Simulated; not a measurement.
With the unnamed program at the LDA level (PAW), Ge in the diamond structure (Fd-3m) relaxes to a = 5.622 Å. Ge has 4 nearest neighbours from 2.43 Å (tetrahedral).

Electronic character: no gap, with almost no states at the Fermi level (zero-gap or semimetallic).

Measured, for comparison: gap (eV) 0.79 [static lattice; as given in Anna Miglio, Véronique Brousseau-Couture, Emile Godbout et al., npj Computational Materials (2020), arXiv:2011.12765] against 0.00 (no spin–orbit coupling); a (Å) 5.644 [static lattice; 0 K; as given in Daniel Mejia-Rodriguez, S. B. Trickey, Physical review. B. (2018), arXiv:1807.09216] against 5.622. The calculation is for a static lattice.

The cell was relaxed with LDA under the symmetry of its start. Spin–orbit coupling is left out wherever it is not named.

Potentials: the earlier of the program's two PAW sets. The files were generated under PBE; for other functionals the program regenerates the frozen cores, and for LDA and PBEsol the local potential too.
